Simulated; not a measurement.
# C2H4O2S: a spread of methods and bases

How do the results and run time of C2H4O2S respond when the settings are drawn wide?

Computed with an electronic-structure code, Gaussian basis. Level: the settings change from run to run.

## Step 1: The molecule

The geometry comes from an earlier relaxation with PBE0-D4 in a triple-zeta def2 set; it is a stationary point, not always the lowest conformer.

SMILES `SC1OCO1`, 9 atoms, charge 0, spin multiplicity 1.

Atoms are counted from 1 here; the program's logs count them from 0.

Bond lengths: S1–C2 1.807 Å, S1–H6 1.342 Å, C2–O3 1.410 Å, C2–O5 1.416 Å, C2–H7 1.096 Å, O3–C4 1.420 Å, C4–O5 1.416 Å, C4–H8 1.097 Å, C4–H9 1.096 Å. Angles: C2–S1–H6 95.4°, S1–C2–O3 111.7°, S1–C2–O5 116.5°, S1–C2–H7 108.8°, O3–C2–O5 92.9°, O3–C2–H7 114.0°, O5–C2–H7 112.4°, C2–O3–C4 87.3°, O3–C4–O5 92.5°, O3–C4–H8 112.7°, O3–C4–H9 113.0°, O5–C4–H8 112.8°, O5–C4–H9 113.5°, H8–C4–H9 111.3°, C2–O5–C4 87.2°.

## Step 2: B2PLYP/aug-cc-pVDZ

Options: the search for lower states set to full.

in.yaml reads:

```yaml
crystal:
  periodic: [false, false, false]
  atoms:
    - {symbol: S, position_ang: [-1.286342, 1.665330, 0.057970]}
    - {symbol: C, position_ang: [-0.574030, 0.005297, 0.111800]}
    - {symbol: O, position_ang: [0.071717, -0.325494, -1.097234]}
    - {symbol: C, position_ang: [1.252548, -0.523806, -0.333994]}
    - {symbol: O, position_ang: [0.610907, -0.148374, 0.871055]}
    - {symbol: H, position_ang: [-2.281828, 1.404265, 0.918701]}
    - {symbol: H, position_ang: [-1.354383, -0.704259, 0.408053]}
    - {symbol: H, position_ang: [1.582681, -1.569502, -0.330810]}
    - {symbol: H, position_ang: [2.067229, 0.150241, -0.622741]}
basis:
  gaussian: {orbitals: aug-cc-pVDZ}
hamiltonian: {xc: {name: B2PLYP}}
scf: {lower_state_search: full}
```

Command:

```console
$ dft run in.yaml --threads 2 --pin off --events-out ev --progress --plain --max-ram 4352MiB
```

The log of the run:

```text
Functional definition: B2PLYP
  name "B2PLYP"
  cite "Grimme, J. Chem. Phys. 124, 034108 (2006) doi:10.1063/1.2148954"
  cite "Becke, Phys. Rev. A 38, 3098 (1988) doi:10.1103/PhysRevA.38.3098"
  cite "Lee, Yang & Parr, Phys. Rev. B 37, 785 (1988) doi:10.1103/PhysRevB.37.785"
  parameter a = 0.53
  parameter c = 0.27
  exchange = (1 - a)*b88_x + a*exact_x
  correlation = (1 - c)*lyp_c + c*(mp2_os + mp2_ss)
1531 factors; integrals over basis functions are off by at most 8.0e-4 eV
mean field evaluation 1: about -17048.0352 eV, gradient 4.1e1 eV
mean field evaluation 2: about -17048.0850 eV, gradient 4.1e1 eV
mean field evaluation 4: about -17051.3663 eV, gradient 3.5e0 eV
mean field evaluation 8: about -17051.3960 eV, gradient 8.2e-2 eV
mean field evaluation 16: about -17051.3961 eV, gradient 8.5e-5 eV
mean field -17051.39605586 eV, -626.6272472015 hartree, gradient 5.2e-6 eV, S^2 0.000000; 0 other end points of the search recorded, 0 dependent functions left out
9 core orbitals not correlated: weight in the atoms' cores, before any rotation towards them, 1.000 or more for the frozen orbitals, at most 0.000 for the correlated occupied ones
reference -17051.39625441 eV, -626.6272544980 hartree; 15, 15 occupied and 131, 131 virtual orbitals, 1531 factors
second order -27.12119510 eV of doubles, -0.00000000 eV of singles
Total energy: -17058.71897708 eV, -626.8963595928 hartree
```

Wall time 7 s (2 threads of Arm Neoverse V2, shared host); peak memory 0.41 GiB.

## Step 3: CAM-B3LYP/def2-SVP

Set apart from the defaults: charge -1, multiplicity 2, restricted open-shell orbitals, D4 dispersion.

Changes to in.yaml since step 2:

```diff
@@ -13,4 +13,5 @@
 basis:
-  gaussian: {orbitals: aug-cc-pVDZ}
-hamiltonian: {xc: {name: B2PLYP}}
-scf: {lower_state_search: full}
+  gaussian: {orbitals: def2-SVP}
+total_charge: -1
+magnetization: {spin_polarized: false, initial_magnetization: 1}
+hamiltonian: {xc: {name: CAM-B3LYP}, dispersion: d4}
```

Same command.

The log of the run (excerpt; [...] marks lines left out):

```text
Functional definition: CAM-B3LYP
  name "CAM-B3LYP"
  cite "Yanai, Tew & Handy, Chem. Phys. Lett. 393, 51 (2004) doi:10.1016/j.cplett.2004.06.011"
  cite "Iikura, Tsuneda, Yanai & Hirao, J. Chem. Phys. 115, 3540 (2001) doi:10.1063/1.1383587"
  cite "Becke, Phys. Rev. A 38, 3098 (1988) doi:10.1103/PhysRevA.38.3098"
  cite "Lee, Yang & Parr, Phys. Rev. B 37, 785 (1988) doi:10.1103/PhysRevB.37.785"
  cite "Vosko, Wilk & Nusair, Can. J. Phys. 58, 1200 (1980) doi:10.1139/p80-159"
[...]
  # Exact exchange under (alpha + beta erf(omega r))/r, Becke's under what is left of 1/r.
[...]
916 factors; integrals over basis functions are off by at most 1.6e-3 eV
252 factors; integrals over basis functions are off by at most 1.4e-5 eV
[...]
a density is far from that of the atoms, so the factors are made again for it
955 factors; integrals over basis functions are off by at most 1.5e-3 eV
252 factors; integrals over basis functions are off by at most 1.4e-5 eV
mean field -17053.92096160 eV, -626.7200357762 hartree, gradient 3.2e-5 eV, S^2 0.750000; 0 other end points of the search recorded, 0 dependent functions left out
reference -17053.92107142 eV, -626.7200398117 hartree; 25, 24 occupied and 69, 70 virtual orbitals, 955 factors
Total energy: -17054.09631419 eV, -626.7264798649 hartree
```

It took 9.5 s on 2 threads of Arm Neoverse V2, shared host.

## Step 4: B2GP-PLYP/cc-pVDZ

This run has charge +1, multiplicity 2.

Changes to in.yaml since step 3:

```diff
@@ -13,5 +13,5 @@
 basis:
-  gaussian: {orbitals: def2-SVP}
-total_charge: -1
-magnetization: {spin_polarized: false, initial_magnetization: 1}
-hamiltonian: {xc: {name: CAM-B3LYP}, dispersion: d4}
+  gaussian: {orbitals: cc-pVDZ}
+total_charge: 1
+magnetization: {spin_polarized: true, initial_magnetization: 1}
+hamiltonian: {xc: {name: B2GP-PLYP}}
```

Same command.

The log of the run (excerpt; [...] marks lines left out):

```text
Functional definition: B2GP-PLYP
  name "B2GP-PLYP"
  cite "Karton, Tarnopolsky, Lamère, Schatz & Martin, J. Phys. Chem. A 112, 12868 (2008) doi:10.1021/jp801805p"
  cite "Becke, Phys. Rev. A 38, 3098 (1988) doi:10.1103/PhysRevA.38.3098"
  cite "Lee, Yang & Parr, Phys. Rev. B 37, 785 (1988) doi:10.1103/PhysRevB.37.785"
[...]
884 factors; integrals over basis functions are off by at most 1.0e-3 eV
[...]
mean field -17036.71148232 eV, -626.0875990776 hartree, gradient 7.0e-6 eV, S^2 0.757704; 4 other end points of the search recorded, 0 dependent functions left out
9 core orbitals not correlated: weight in the atoms' cores, before any rotation towards them, 1.000 or more for the frozen orbitals, at most 0.000 for the correlated occupied ones
reference -17036.71159173 eV, -626.0876030983 hartree; 15, 14 occupied and 70, 71 virtual orbitals, 884 factors
second order -23.27430035 eV of doubles, -0.00000000 eV of singles
Total energy: -17045.09033986 eV, -626.3955164126 hartree
```

Run time: 9 s. Hardware: 2 threads of Arm Neoverse V2, shared host.

⟨S²⟩ 0.758.

## Step 5: SPW92/def2-SVPD

Options: atoms shaken by 0.15 Å, a grid of angular degree 47.

in.yaml reads:

```yaml
crystal:
  periodic: [false, false, false]
  atoms:
    - {symbol: S, position_ang: [-1.297274, 1.812073, -0.102589]}
    - {symbol: C, position_ang: [-0.600298, 0.210879, 0.255694]}
    - {symbol: O, position_ang: [0.074150, -0.057633, -1.021776]}
    - {symbol: C, position_ang: [1.159622, -0.402374, -0.356200]}
    - {symbol: O, position_ang: [0.634987, -0.259032, 1.130176]}
    - {symbol: H, position_ang: [-2.506405, 1.353370, 0.849025]}
    - {symbol: H, position_ang: [-1.464984, -0.647225, 0.296226]}
    - {symbol: H, position_ang: [1.733579, -1.669153, -0.555227]}
    - {symbol: H, position_ang: [2.155782, 0.296053, -0.521508]}
basis:
  gaussian: {orbitals: def2-SVPD, final_grid: {core_spheres: 20, valence_spheres: 16, degree: 47}}
hamiltonian: {xc: {name: SPW92}}
output: {forces: true}
```

Launched as before.

The log of the run (excerpt; [...] marks lines left out):

```text
Functional definition: SPW92
  name "SPW92"
  cite "Dirac, Proc. Camb. Phil. Soc. 26, 376 (1930) doi:10.1017/S0305004100016108"
  cite "Slater, Phys. Rev. 81, 385 (1951) doi:10.1103/PhysRev.81.385"
  cite "Perdew & Wang, Phys. Rev. B 45, 13244 (1992) doi:10.1103/PhysRevB.45.13244"
[...]
1234 factors; their error is unknown
[...]
mean field -16970.88205057 eV, -623.6684120815 hartree, gradient 3.8e-5 eV, S^2 0.000000; 0 other end points of the search recorded, 0 dependent functions left out
[...]
reference -16970.88210170 eV, -623.6684139605 hartree; 24, 24 occupied and 121, 121 virtual orbitals, 1234 factors
Total energy: -16970.88210170 eV, -623.6684139605 hartree
Atom 0 at    -1.297274     1.812073    -0.102589 Å, force    -2.501454    -1.141853     3.253480 eV/Å
Atom 1 at    -0.600298     0.210879     0.255694 Å, force    -0.596699    -3.314574    -1.317791 eV/Å
Atom 2 at     0.074150    -0.057633    -1.021776 Å, force    -0.950777     0.235555     1.172489 eV/Å
Atom 3 at     1.159622    -0.402374    -0.356200 Å, force     6.145087    -2.568552     2.500812 eV/Å
Atom 4 at     0.634987    -0.259032     1.130176 Å, force    -1.657752     1.365230    -5.414036 eV/Å
Atom 5 at    -2.506405     1.353370     0.849025 Å, force     2.169390     1.479861    -1.849119 eV/Å
Atom 6 at    -1.464984    -0.647225     0.296226 Å, force     1.615326     1.880941     0.680215 eV/Å
Atom 7 at     1.733579    -1.669153    -0.555227 Å, force    -2.056765     3.138900     0.597013 eV/Å
Atom 8 at     2.155782     0.296053    -0.521508 Å, force    -2.166356    -1.075507     0.376938 eV/Å
Dipole moment:    -0.251338    -0.011999    -0.088935 e Å
```

It took 2.5 s on 2 threads of Arm Neoverse V2, shared host.

Largest force 7.114 eV/Å, dipole 1.28 D.

## Step 6: RPBE/aug-cc-pVTZ

Options: relativity set to scalar.

in.yaml reads:

```yaml
crystal:
  periodic: [false, false, false]
  atoms:
    - {symbol: S, position_ang: [-1.286342, 1.665330, 0.057970]}
    - {symbol: C, position_ang: [-0.574030, 0.005297, 0.111800]}
    - {symbol: O, position_ang: [0.071717, -0.325494, -1.097234]}
    - {symbol: C, position_ang: [1.252548, -0.523806, -0.333994]}
    - {symbol: O, position_ang: [0.610907, -0.148374, 0.871055]}
    - {symbol: H, position_ang: [-2.281828, 1.404265, 0.918701]}
    - {symbol: H, position_ang: [-1.354383, -0.704259, 0.408053]}
    - {symbol: H, position_ang: [1.582681, -1.569502, -0.330810]}
    - {symbol: H, position_ang: [2.067229, 0.150241, -0.622741]}
basis:
  gaussian: {orbitals: aug-cc-pVTZ}
hamiltonian: {xc: {name: RPBE}, pseudopotentials: {relativity: scalar}}
output: {forces: true}
```

Launched as before.

The log of the run (excerpt; [...] marks lines left out):

```text
Functional definition: RPBE
  name "RPBE"
  cite "Hammer, Hansen & Nørskov, Phys. Rev. B 59, 7413 (1999) doi:10.1103/PhysRevB.59.7413"
  cite "Perdew, Burke & Ernzerhof, Phys. Rev. Lett. 77, 3865 (1996) doi:10.1103/PhysRevLett.77.3865"
[...]
1425 factors; their error is unknown
[...]
mean field -17098.47437599 eV, -628.3573435553 hartree, gradient 3.6e-5 eV, S^2 0.000000; 0 other end points of the search recorded, 0 dependent functions left out
[...]
reference -17098.47443927 eV, -628.3573458810 hartree; 24, 24 occupied and 302, 302 virtual orbitals, 1425 factors
Total energy: -17098.47443927 eV, -628.3573458810 hartree
Relativity: scalar
Atom 0 at    -1.286342     1.665330     0.057970 Å, force    -0.122530     0.735939    -0.189723 eV/Å
Atom 1 at    -0.574030     0.005297     0.111800 Å, force    -0.598645    -0.152166     0.182636 eV/Å
Atom 2 at     0.071717    -0.325494    -1.097234 Å, force    -0.317302    -0.122590    -1.305514 eV/Å
Atom 3 at     1.252548    -0.523806    -0.333994 Å, force     0.731145    -0.222272    -0.167983 eV/Å
Atom 4 at     0.610907    -0.148374     0.871055 Å, force     0.417415     0.092784     1.287237 eV/Å
Atom 5 at    -2.281828     1.404265     0.918701 Å, force    -0.249940    -0.046793     0.189593 eV/Å
Atom 6 at    -1.354383    -0.704259     0.408053 Å, force    -0.226248    -0.161615     0.094034 eV/Å
Atom 7 at     1.582681    -1.569502    -0.330810 Å, force     0.112351    -0.289595    -0.002973 eV/Å
Atom 8 at     2.067229     0.150241    -0.622741 Å, force     0.253755     0.166309    -0.087310 eV/Å
Dipole moment:     0.021307    -0.234403     0.082885 e Å
```

It took 9 s on 2 threads of Arm Neoverse V2, shared host; peak memory 0.52 GiB.

Largest force 1.356 eV/Å, dipole 1.20 D.

## Step 7: r2SCAN50/cc-pVDZ

Set apart from the defaults: multiplicity 3, restricted open-shell orbitals.

Changes to in.yaml since step 6:

```diff
@@ -13,4 +13,4 @@
 basis:
-  gaussian: {orbitals: aug-cc-pVTZ}
-hamiltonian: {xc: {name: RPBE}, pseudopotentials: {relativity: scalar}}
-output: {forces: true}
+  gaussian: {orbitals: cc-pVDZ}
+magnetization: {spin_polarized: false, initial_magnetization: 2}
+hamiltonian: {xc: {name: r2SCAN50}}
```

Same command.

The log of the run (excerpt; [...] marks lines left out):

```text
Functional definition: r2SCAN50
  name "r2SCAN50"
  cite "Bursch, Neugebauer, Ehlert & Grimme, J. Chem. Phys. 156, 134105 (2022) doi:10.1063/5.0086040"
  cite "Furness, Kaplan, Ning, Perdew & Sun, J. Phys. Chem. Lett. 11, 8208 (2020) doi:10.1021/acs.jpclett.0c02405"
  cite "Furness, Kaplan, Ning, Perdew & Sun, J. Phys. Chem. Lett. 11, 9248 (2020) doi:10.1021/acs.jpclett.0c03077"
  parent r2scan
[...]
884 factors; integrals over basis functions are off by at most 1.0e-3 eV
[...]
mean field -17055.98407912 eV, -626.7958539465 hartree, gradient 7.3e-5 eV, S^2 2.000000; 6 other end points of the search recorded, 0 dependent functions left out
reference -17055.98408485 eV, -626.7958541570 hartree; 25, 23 occupied and 69, 71 virtual orbitals, 884 factors
Total energy: -17055.98408485 eV, -626.7958541570 hartree
```

Run time: 17 s. Hardware: 2 threads of Arm Neoverse V2, shared host.

## Step 8: wB97X/aug-pcseg-2

Set apart from the defaults: coordinates scaled by 1.05.

in.yaml reads:

```yaml
crystal:
  periodic: [false, false, false]
  atoms:
    - {symbol: S, position_ang: [-1.350659, 1.748597, 0.060868]}
    - {symbol: C, position_ang: [-0.602731, 0.005562, 0.117390]}
    - {symbol: O, position_ang: [0.075303, -0.341768, -1.152095]}
    - {symbol: C, position_ang: [1.315176, -0.549996, -0.350694]}
    - {symbol: O, position_ang: [0.641452, -0.155793, 0.914607]}
    - {symbol: H, position_ang: [-2.395919, 1.474479, 0.964636]}
    - {symbol: H, position_ang: [-1.422103, -0.739472, 0.428456]}
    - {symbol: H, position_ang: [1.661815, -1.647977, -0.347350]}
    - {symbol: H, position_ang: [2.170591, 0.157753, -0.653878]}
basis:
  gaussian: {orbitals: aug-pcseg-2}
hamiltonian: {xc: {name: wB97X}}
output: {forces: true}
```

Launched as before.

The log of the run (excerpt; [...] marks lines left out):

```text
Functional definition: wB97X
  name "wB97X"
  cite "Chai & Head-Gordon, J. Chem. Phys. 128, 084106 (2008) doi:10.1063/1.2834918"
  cite "Becke, J. Chem. Phys. 107, 8554 (1997) doi:10.1063/1.475007"
[...]
  # The coefficients of nought are those of the uniform gas.
[...]
      + exact_x_lr(omega)
[...]
      + integral(e_c_pw_opposite_spin*poly(b97_u_opposite, 1, cos1, cos2, cos3, cos4))
1368 factors; their error is unknown
585 factors; integrals over basis functions are off by at most 3.6e-5 eV
[...]
mean field -17067.85075244 eV, -627.2319461474 hartree, gradient 8.2e-5 eV, S^2 0.000000; 0 other end points of the search recorded, 0 dependent functions left out
[...]
reference -17067.85069324 eV, -627.2319439720 hartree; 24, 24 occupied and 302, 302 virtual orbitals, 1368 factors
Total energy: -17067.85069324 eV, -627.2319439720 hartree
Atom 0 at    -1.350659     1.748597     0.060868 Å, force    -0.364465    -1.917444     1.048932 eV/Å
Atom 1 at    -0.602731     0.005562     0.117390 Å, force     0.861329    -0.393869    -0.258975 eV/Å
Atom 2 at     0.075303    -0.341768    -1.152095 Å, force     0.682951     0.271350     2.996989 eV/Å
Atom 3 at     1.315176    -0.549996    -0.350694 Å, force    -0.781146     0.227835     0.185174 eV/Å
Atom 4 at     0.641452    -0.155793     0.914607 Å, force    -0.900141    -0.243535    -2.940412 eV/Å
Atom 5 at    -2.395919     1.474479     0.964636 Å, force     1.242323     0.252664    -1.048707 eV/Å
Atom 6 at    -1.422103    -0.739472     0.428456 Å, force     1.337507     1.123242    -0.505284 eV/Å
Atom 7 at     1.661815    -1.647977    -0.347350 Å, force    -0.661354     1.672217     0.032979 eV/Å
Atom 8 at     2.170591     0.157753    -0.653878 Å, force    -1.417003    -0.992460     0.489304 eV/Å
Dipole moment:     0.015155    -0.249196     0.092982 e Å
```

Wall time 29 s (2 threads of Arm Neoverse V2, shared host); peak memory 1.5 GiB.

Largest force 3.086 eV/Å, dipole 1.28 D.

## Step 9: PBE0/def2-TZVP

Options: density fitting with cc-pVTZ-jkfit, D3(BJ) with three-body dispersion, high accuracy, the search for lower states set to light.

in.yaml reads:

```yaml
crystal:
  periodic: [false, false, false]
  atoms:
    - {symbol: S, position_ang: [-1.286342, 1.665330, 0.057970]}
    - {symbol: C, position_ang: [-0.574030, 0.005297, 0.111800]}
    - {symbol: O, position_ang: [0.071717, -0.325494, -1.097234]}
    - {symbol: C, position_ang: [1.252548, -0.523806, -0.333994]}
    - {symbol: O, position_ang: [0.610907, -0.148374, 0.871055]}
    - {symbol: H, position_ang: [-2.281828, 1.404265, 0.918701]}
    - {symbol: H, position_ang: [-1.354383, -0.704259, 0.408053]}
    - {symbol: H, position_ang: [1.582681, -1.569502, -0.330810]}
    - {symbol: H, position_ang: [2.067229, 0.150241, -0.622741]}
basis:
  gaussian: {orbitals: def2-TZVP, fitting: {mean_field: cc-pVTZ-jkfit}}
hamiltonian: {xc: {name: PBE0}, dispersion: d3bjatm}
accuracy: high
scf: {lower_state_search: light}
output: {forces: true}
```

The command is unchanged.

The log of the run (excerpt; [...] marks lines left out):

```text
Functional definition: PBE0
  name "PBE0"
  cite "Adamo & Barone, J. Chem. Phys. 110, 6158 (1999) doi:10.1063/1.478522"
  cite "Perdew, Burke & Ernzerhof, Phys. Rev. Lett. 77, 3865 (1996) doi:10.1103/PhysRevLett.77.3865"
  parent pbe
[...]
557 factors; integrals over basis functions are off by at most 6.8e-1 eV
[...]
mean field -17059.37229011 eV, -626.9203684037 hartree, gradient 3.7e-8 eV, S^2 0.000000; 0 other end points of the search recorded, 0 dependent functions left out
[...]
reference -17059.37229262 eV, -626.9203684961 hartree; 24, 24 occupied and 161, 161 virtual orbitals, 557 factors
Total energy: -17059.52134869 eV, -626.9258462055 hartree
Atom 0 at    -1.286342     1.665330     0.057970 Å, force     0.000246     0.002469    -0.000807 eV/Å
Atom 1 at    -0.574030     0.005297     0.111800 Å, force    -0.004829    -0.002462     0.000523 eV/Å
Atom 2 at     0.071717    -0.325494    -1.097234 Å, force    -0.000895     0.000605     0.000299 eV/Å
Atom 3 at     1.252548    -0.523806    -0.333994 Å, force     0.002022    -0.001885    -0.000129 eV/Å
Atom 4 at     0.610907    -0.148374     0.871055 Å, force     0.004408    -0.001136    -0.001943 eV/Å
Atom 5 at    -2.281828     1.404265     0.918701 Å, force     0.002330    -0.002360    -0.000763 eV/Å
Atom 6 at    -1.354383    -0.704259     0.408053 Å, force     0.002205     0.001864    -0.000982 eV/Å
Atom 7 at     1.582681    -1.569502    -0.330810 Å, force    -0.001866     0.002124     0.001664 eV/Å
Atom 8 at     2.067229     0.150241    -0.622741 Å, force    -0.003623     0.000782     0.002138 eV/Å
Dipole moment:     0.001376    -0.241522     0.098505 e Å
```

It took 6 s on 2 threads of Arm Neoverse V2, shared host.

Largest force 0.005 eV/Å, dipole 1.25 D.

## Step 10: BLYP/def2-TZVPD

Options: charge -1, multiplicity 2, restricted open-shell orbitals, D3(BJ) with three-body dispersion.

Changes to in.yaml since step 9:

```diff
@@ -13,6 +13,5 @@
 basis:
-  gaussian: {orbitals: def2-TZVP, fitting: {mean_field: cc-pVTZ-jkfit}}
-hamiltonian: {xc: {name: PBE0}, dispersion: d3bjatm}
-accuracy: high
-scf: {lower_state_search: light}
-output: {forces: true}
+  gaussian: {orbitals: def2-TZVPD}
+total_charge: -1
+magnetization: {spin_polarized: false, initial_magnetization: 1}
+hamiltonian: {xc: {name: BLYP}, dispersion: d3bjatm}
```

Same command.

The log of the run (excerpt; [...] marks lines left out):

```text
Functional definition: BLYP
  name "BLYP"
  cite "Becke, Phys. Rev. A 38, 3098 (1988) doi:10.1103/PhysRevA.38.3098"
  cite "Lee, Yang & Parr, Phys. Rev. B 37, 785 (1988) doi:10.1103/PhysRevB.37.785"
[...]
1213 factors; their error is unknown
[...]
mean field -17067.51914535 eV, -627.2197598118 hartree, gradient 9.1e-6 eV, S^2 0.750000; 12 other end points of the search recorded, 0 dependent functions left out
reference -17067.51944529 eV, -627.2197708343 hartree; 25, 24 occupied and 211, 212 virtual orbitals, 1213 factors
Total energy: -17067.89374512 eV, -627.2335260992 hartree
```

It took 46 s on 2 threads of Arm Neoverse V2, shared host; peak memory 0.84 GiB.

## Step 11: All runs side by side

```csv
level,charge,multiplicity,geometry,functions,energy (eV),time
B2PLYP/aug-cc-pVDZ,0,1,relaxed,155,-17058.719,7 s
CAM-B3LYP/def2-SVP,-1,2,relaxed,94,-17054.096,9.5 s
B2GP-PLYP/cc-pVDZ,1,2,relaxed,94,-17045.090,9 s
SPW92/def2-SVPD,0,1,shaken,145,-16970.882,2.5 s
RPBE/aug-cc-pVTZ,0,1,relaxed,326,-17098.474,9 s
r2SCAN50/cc-pVDZ,0,3,relaxed,94,-17055.984,17 s
wB97X/aug-pcseg-2,0,1,scaled,326,-17067.851,29 s
PBE0/def2-TZVP,0,1,relaxed,185,-17059.521,6 s
BLYP/def2-TZVPD,-1,2,relaxed,236,-17067.894,46 s
```

## Step 12: Outcome

| quantity | value |
| --- | --- |
| runs | 9 |
| quickest | SPW92/def2-SVPD, 2.5 s |
| slowest | BLYP/def2-TZVPD, 46 s |
| spread of total energies, same state and geometry | 39.8 eV |
| dipole, same state and geometry | 1.20 to 1.25 D |

In words: Run time spans a factor of 19, from SPW92/def2-SVPD to BLYP/def2-TZVPD. The jobs differ in tasks and options as well as level. The totals spread over 40 eV; they can't be compared across methods or bases. Some of these runs are scalar-relativistic and others not, which shifts the totals of all-electron atoms past neon by eV; core potentials, where a basis has them, take the core out of the total altogether. At the PBE0-D4/def2-TZVP geometry and in the same state, runs without warnings or point charges leave forces up to 1.36 eV/Å (RPBE/aug-cc-pVTZ), against 7.1 eV/Å where the atoms were moved.
